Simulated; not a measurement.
# SiHCl (triplet): the correlation ladder at distance Cl1–H2 along a hydrogen transfer = 1.391 Å, 6-31G, part 2 of 2

Gaussian basis; 6-31G, core rule «outside noble gas», up to 10 orbitals frozen.

## (12) CASSCF and NEVPT2, 4 electrons in 4 orbitals

File in.yaml:

```yaml
crystal:
  periodic: [false, false, false]
  atoms:
    - {symbol: Cl, position_ang: [0.000000, 0.000000, -1.501000]}
    - {symbol: H, position_ang: [0.000000, 0.000000, -0.110000]}
    - {symbol: Si, position_ang: [0.000000, 0.000000, 1.611000]}
basis:
  gaussian: {orbitals: 6-31G}
magnetization: {spin_polarized: false, initial_magnetization: 2}
correlation: {method: sc_nevpt2, electrons: outside_noble_gas, active_space: {window: {electrons: 4, orbitals: 4}}}
```

On the command line:

```console
$ dft run in.yaml --threads 1 --pin off --events-out ev --progress --plain --max-ram 3968MiB --backend cpu
```

Standard output, cut to the lines that bear on the results:

```text
Functional definition: HF
  name "HF"
  cite "Fock, Z. Phys. 61, 126 (1930) doi:10.1007/BF01340294"
  parent pbe
[...]
312 factors; integrals over basis functions are off by at most 3.1e-4 eV
[...]
mean field -20376.84804494 eV, -748.8353537278 hartree, gradient 7.3e-6 eV, S^2 2.000000; 9 other end points of the search recorded, 0 dependent functions left out
reference -20376.84804494 eV, -748.8353537278 hartree; 17, 15 occupied and 11, 13 virtual orbitals, 312 factors
state -20377.31908577 eV, -748.8526641591 hartree
state -20377.31908577 eV, -748.8526641591 hartree; corrected -20378.88564943 eV, -748.9102343116 hartree
state -20377.19942001 eV, -748.8482665234 hartree
state -20377.19942001 eV, -748.8482665234 hartree; corrected -20378.92919864 eV, -748.9118347158 hartree
state -20377.19942001 eV, -748.8482665234 hartree; corrected -20378.92919864 eV, -748.9118347158 hartree
the orbitals are reached from a further start. From the first start the search ends at -20377.31907376 eV, -748.8526637176 hartree
WARN: the results are in doubt because another end's mean lies 0.120 eV lower, and its corrected mean 0.044 eV higher
Total energy: -20378.92919864 eV, -748.9118347158 hartree
In doubt: another end's mean lies 0.120 eV lower, and its corrected mean 0.044 eV higher
```

It took 1.3 s on 1 thread of AMD EPYC 7R13, shared host.

From the report: 8 determinants; active occupations 1.96, 1.00, 1.00, 0.04. The program marks this result as in doubt; its last lines say why.

## (13) CASSCF and MRCISD+Q, 12 electrons in 9 orbitals

in.yaml, as its differences from that of step 12:

```diff
@@ -9,2 +9,2 @@
 magnetization: {spin_polarized: false, initial_magnetization: 2}
-correlation: {method: sc_nevpt2, electrons: outside_noble_gas, active_space: {window: {electrons: 4, orbitals: 4}}}
+correlation: {method: fic_mrcisd_q, electrons: outside_noble_gas, active_space: {window: {electrons: 12, orbitals: 9}, shells: [{species: Cl, l: s, shell: 3}, {species: Cl, l: p, shell: 3}, {species: H, l: s, shell: 1}, {species: Si, l: s, shell: 3}, {species: Si, l: p, shell: 3}]}}
```

Launched as before.

Standard output, cut to the lines that bear on the results:

```text
Functional definition: HF
  name "HF"
  cite "Fock, Z. Phys. 61, 126 (1930) doi:10.1007/BF01340294"
  parent pbe
[...]
538 factors; integrals over basis functions are off by at most 7.3e-8 eV
[...]
mean field -20376.84815381 eV, -748.8353577287 hartree, gradient 8.8e-6 eV, S^2 2.000000; 9 other end points of the search recorded, 0 dependent functions left out
reference -20376.84815381 eV, -748.8353577287 hartree; 17, 15 occupied and 11, 13 virtual orbitals, 538 factors
state -20377.81101123 eV, -748.8707420861 hartree
contracted CI cycle   1: correlation 0.00000000 eV, 0.0000000000 hartree, residual 8.80e0 eV
contracted CI cycle   2: correlation -1.40379863 eV, -0.0515886480 hartree, residual 1.77e0 eV
contracted CI cycle   3: correlation -1.47027656 eV, -0.0540316668 hartree, residual 4.05e-1 eV
contracted CI cycle   4: correlation -1.47379803 eV, -0.0541610787 hartree, residual 8.96e-2 eV
contracted CI cycle   5: correlation -1.47397102 eV, -0.0541674360 hartree, residual 1.97e-2 eV
contracted CI cycle   6: correlation -1.47397846 eV, -0.0541677092 hartree, residual 4.10e-3 eV
contracted CI cycle   7: correlation -1.47397879 eV, -0.0541677216 hartree, residual 8.35e-4 eV
state -20377.81101123 eV, -748.8707420861 hartree; corrected -20379.33206765 eV, -748.9266398786 hartree
Total energy: -20379.33206765 eV, -748.9266398786 hartree
Checks for a lower state left out: starts, orbital_swaps
```

Wall time 3.5 s (1 thread of AMD EPYC 7R13, shared host); peak memory 0.35 GiB.

From the report: 1,760 determinants; active occupations 2.00, 2.00, 2.00, 1.98, 1.95, 1.00, 1.00, 0.04, 0.03.

## (14) CASSCF and MRCISD+Q(relaxed), 12 electrons in 9 orbitals

File in.yaml:

```yaml
crystal:
  periodic: [false, false, false]
  atoms:
    - {symbol: Cl, position_ang: [0.000000, 0.000000, -1.501000]}
    - {symbol: H, position_ang: [0.000000, 0.000000, -0.110000]}
    - {symbol: Si, position_ang: [0.000000, 0.000000, 1.611000]}
basis:
  gaussian: {orbitals: 6-31G}
magnetization: {spin_polarized: false, initial_magnetization: 2}
correlation: {method: fic_mrcisd_q_relaxed, electrons: outside_noble_gas, active_space: {window: {electrons: 12, orbitals: 9}, shells: [{species: Cl, l: s, shell: 3}, {species: Cl, l: p, shell: 3}, {species: H, l: s, shell: 1}, {species: Si, l: s, shell: 3}, {species: Si, l: p, shell: 3}]}}
```

The command is unchanged.

Standard output, cut to the lines that bear on the results:

```text
Functional definition: HF
  name "HF"
  cite "Fock, Z. Phys. 61, 126 (1930) doi:10.1007/BF01340294"
  parent pbe
[...]
538 factors; integrals over basis functions are off by at most 7.3e-8 eV
[...]
mean field -20376.84815381 eV, -748.8353577287 hartree, gradient 8.8e-6 eV, S^2 2.000000; 9 other end points of the search recorded, 0 dependent functions left out
reference -20376.84815381 eV, -748.8353577287 hartree; 17, 15 occupied and 11, 13 virtual orbitals, 538 factors
state -20377.81101123 eV, -748.8707420861 hartree
contracted CI cycle   1: correlation 0.00000000 eV, 0.0000000000 hartree, residual 8.80e0 eV
contracted CI cycle   2: correlation -1.40379863 eV, -0.0515886480 hartree, residual 1.86e0 eV
contracted CI cycle   3: correlation -1.47614120 eV, -0.0542471887 hartree, residual 5.21e-1 eV
contracted CI cycle   4: correlation -1.48211008 eV, -0.0544665407 hartree, residual 1.70e-1 eV
contracted CI cycle   5: correlation -1.48269411 eV, -0.0544880036 hartree, residual 6.47e-2 eV
contracted CI cycle   6: correlation -1.48278881 eV, -0.0544914838 hartree, residual 2.46e-2 eV
contracted CI cycle   7: correlation -1.48280649 eV, -0.0544921333 hartree, residual 1.37e-2 eV
contracted CI cycle   8: correlation -1.48281205 eV, -0.0544923378 hartree, residual 7.37e-3 eV
contracted CI cycle   9: correlation -1.48281332 eV, -0.0544923844 hartree, residual 3.16e-3 eV
contracted CI cycle  10: correlation -1.48281353 eV, -0.0544923923 hartree, residual 1.10e-3 eV
state -20377.81101123 eV, -748.8707420861 hartree; corrected -20379.34182637 eV, -748.9269985050 hartree
Total energy: -20379.34182637 eV, -748.9269985050 hartree
Checks for a lower state left out: starts, orbital_swaps
```

Run time: 4 s. Hardware: 1 thread of AMD EPYC 7R13, shared host; peak memory 0.35 GiB.

From the report: 1,760 determinants; active occupations 2.00, 2.00, 2.00, 1.98, 1.95, 1.00, 1.00, 0.04, 0.03.

## (15) CASSCF and NEVPT2, 12 electrons in 9 orbitals

File in.yaml:

```yaml
crystal:
  periodic: [false, false, false]
  atoms:
    - {symbol: Cl, position_ang: [0.000000, 0.000000, -1.501000]}
    - {symbol: H, position_ang: [0.000000, 0.000000, -0.110000]}
    - {symbol: Si, position_ang: [0.000000, 0.000000, 1.611000]}
basis:
  gaussian: {orbitals: 6-31G}
magnetization: {spin_polarized: false, initial_magnetization: 2}
correlation: {method: sc_nevpt2, electrons: outside_noble_gas, active_space: {window: {electrons: 12, orbitals: 9}, shells: [{species: Cl, l: s, shell: 3}, {species: Cl, l: p, shell: 3}, {species: H, l: s, shell: 1}, {species: Si, l: s, shell: 3}, {species: Si, l: p, shell: 3}]}}
```

Launched as before.

Standard output:

```text
Functional definition: HF
  name "HF"
  cite "Fock, Z. Phys. 61, 126 (1930) doi:10.1007/BF01340294"
  parent pbe
  exchange = exact_x
  correlation = 0
538 factors; integrals over basis functions are off by at most 7.3e-8 eV
mean field evaluation 1: about -20375.8993 eV, gradient 1.2e1 eV
mean field evaluation 2: about -20375.9021 eV, gradient 1.2e1 eV
mean field evaluation 4: about -20376.8362 eV, gradient 8.8e-1 eV
mean field evaluation 8: about -20376.8482 eV, gradient 3.5e-3 eV
mean field evaluation 16: about -20376.8482 eV, gradient 1.3e-4 eV
mean field evaluation 32: about -20376.8435 eV, gradient 1.5e-1 eV
mean field -20376.84815381 eV, -748.8353577287 hartree, gradient 8.8e-6 eV, S^2 2.000000; 9 other end points of the search recorded, 0 dependent functions left out
reference -20376.84815381 eV, -748.8353577287 hartree; 17, 15 occupied and 11, 13 virtual orbitals, 538 factors
state -20377.81101123 eV, -748.8707420861 hartree
state -20377.81101123 eV, -748.8707420861 hartree; corrected -20378.96348956 eV, -748.9130948836 hartree
Total energy: -20378.96348956 eV, -748.9130948836 hartree
Checks for a lower state left out: starts, orbital_swaps
```

It took 2.3 s on 1 thread of AMD EPYC 7R13, shared host.

From the report: 1,760 determinants; active occupations 2.00, 2.00, 2.00, 1.98, 1.95, 1.00, 1.00, 0.04, 0.03.

## (16) Full CI

File in.yaml:

```yaml
crystal:
  periodic: [false, false, false]
  atoms:
    - {symbol: Cl, position_ang: [0.000000, 0.000000, -1.501000]}
    - {symbol: H, position_ang: [0.000000, 0.000000, -0.110000]}
    - {symbol: Si, position_ang: [0.000000, 0.000000, 1.611000]}
basis:
  gaussian: {orbitals: 6-31G}
magnetization: {spin_polarized: false, initial_magnetization: 2}
correlation: {method: fci, electrons: outside_noble_gas}
```

On the command line:

```console
$ dft run in.yaml --threads 2 --pin off --events-out ev --progress --plain --max-ram 23808MiB --backend cuda --devices 0, --max-vram 18GiB
```

Standard output, cut to the lines that bear on the results:

```text
Functional definition: HF
  name "HF"
  cite "Fock, Z. Phys. 61, 126 (1930) doi:10.1007/BF01340294"
  parent pbe
[...]
538 factors; integrals over basis functions are off by at most 7.3e-8 eV
[...]
mean field -20376.84815381 eV, -748.8353577287 hartree, gradient 8.8e-6 eV, S^2 2.000000; 9 other end points of the search recorded, 0 dependent functions left out
[...]
determinant -20376.84815381 eV, -748.8353577287 hartree, with singles and doubles -20379.30837224 eV, -748.9257690883 hartree
determinant -20376.56763555 eV, -748.8250488729 hartree, with singles and doubles -20379.10293365 eV, -748.9182193594 hartree
determinant -20376.84815381 eV, -748.8353577287 hartree, with singles and doubles -20379.30849756 eV, -748.9257736939 hartree
determinant -20376.56763555 eV, -748.8250488729 hartree, with singles and doubles -20379.10283871 eV, -748.9182158706 hartree
10 core orbitals not correlated: weight in the atoms' cores, before any rotation towards them, 1.000 or more for the frozen orbitals, at most 0.000 for the correlated occupied ones
reference -20376.84815381 eV, -748.8353577287 hartree; 7, 5 occupied and 11, 13 virtual orbitals, 538 factors
state -20379.35209086 eV, -748.9273757181 hartree
Total energy: -20379.35209086 eV, -748.9273757181 hartree
```

Run time: 15 s. Hardware: 1 × H100 (card shared with other runs) with 2 threads of AMD EPYC 7R13, shared host; peak host memory 0.82 GiB.

From the report: 86,155,328 determinants, symmetry B1.

## (17) How many determinants matter

Natural occupations of the FCI state about the gap (report; correlated orbitals 2 to 11): 1.987, 1.986, 1.971, 1.941, 1.001, 0.998, 0.038, 0.033, 0.012, 0.012. The count of effectively unpaired electrons, Σ n²(2 − n)², is 2.03; a single determinant of this spin has 2.

## (18) The ladder

The yardstick is full CI for this spin, exact in this basis with these frozen cores. Rows without a time come out of other runs: HF, MP2 and CCSD of CCSD(T), CCSDT of CCSDT(Q), CASSCF and MRCISD of the multireference runs.

Differences are taken before rounding.

```
                   method  energy from the lowest RHF (meV)  from FCI (meV)        time
                      RHF                               0.0         +2504.0            
                      UHF                             -70.6         +2433.5            
                     RMP2                           -1954.2          +549.8            
                     UMP2                           -1939.7          +564.3            
                     CISD                           -2357.0          +147.1      0.98 s
                    RCCSD                           -2460.3           +43.7            
                    UCCSD                           -2461.7           +42.3            
                 RCCSD(T)                           -2493.6           +10.4       1.4 s
                 UCCSD(T)                           -2493.7           +10.4         1 s
                  BCCD(T)                           -2493.4           +10.6       1.3 s
                   RCCSDT                           -2502.6            +1.5            
                   UCCSDT                           -2502.8            +1.3            
                RCCSDT(Q)                           -2503.7            +0.4       5.5 s
                UCCSDT(Q)                           -2504.0             0.0       4.4 s
                  RCCSDTQ                           -2504.0            +0.1  18 s (GPU)
                  UCCSDTQ                           -2504.1            -0.1  18 s (GPU)
              CASSCF pair                            -471.0         +2033.0            
              MRCISD pair                           -2389.3          +114.7            
            MRCISD+Q pair                           -2493.1           +11.0       2.2 s
           CASSCF valence                            -963.0         +1541.1            
           NEVPT2 valence                           -2115.4          +388.6       2.3 s
           MRCISD valence                           -2436.9           +67.1            
         MRCISD+Q valence                           -2484.0           +20.0       3.5 s
MRCISD+Q(relaxed) valence                           -2493.8           +10.3         4 s
                      FCI                           -2504.0               0  15 s (GPU)
```

Some runs used a GPU and others CPU threads alone; cost is compared among the CPU runs only.

Among the levels timed on like hardware, those that no quicker one beats, quickest first: CISD (0.98 s, +147.1 meV); UCCSD(T) (1 s, +10.4 meV); MRCISD+Q(relaxed) valence (4 s, +10.3 meV); UCCSDT(Q) (4.4 s, 0.0 meV).

Not comparable, so not listed: CASSCF and NEVPT2, 4 electrons in 4 orbitals (they don't share determinant, frozen orbitals or solution with the rows shown, or repeat one).

## (19) Summary of results

What follows sums up all 2 parts.

| quantity | value |
| --- | --- |
| FCI below the RHF energy | -2.5040 eV |
| RMP2 from FCI | +549.8 meV |
| UMP2 from FCI | +564.3 meV |
| RCCSD from FCI | +43.7 meV |
| RCCSD(T) from FCI | +10.4 meV |
| UCCSD(T) from FCI | +10.4 meV |
| RCCSDT(Q) from FCI | +0.4 meV |
| UCCSDT(Q) from FCI | 0.0 meV |
| MRCISD+Q pair from FCI | +11.0 meV |
| NEVPT2 valence from FCI | +388.6 meV |
| MRCISD+Q valence from FCI | +20.0 meV |
| levels within 1 kcal/mol (43 meV) | UCCSD, RCCSD(T), UCCSD(T), BCCD(T), RCCSDT, UCCSDT, RCCSDT(Q), UCCSDT(Q), RCCSDTQ, UCCSDTQ, MRCISD+Q pair, MRCISD+Q valence, MRCISD+Q(relaxed) valence |
| T1 diagnostic | 0.015 |
| effectively unpaired electrons | 2.03 |

**Reading.** RCCSD(T) lands +10.4 meV from the yardstick (0.4 % of the correlation energy). One determinant dominates. Of the multireference levels listed MRCISD+Q(relaxed) valence comes nearest in total energy (+10.3 meV), which doesn't show that its space is the better one. These misses are within one basis, not against nature; the frozen cores of restricted and unrestricted runs differ, which can shift their rows.

For cost: UCCSDT(Q) gets within 0.0 meV in 4.4 s; the quickest level in the cost chart, CISD, takes 0.98 s and misses by 147.1 meV.
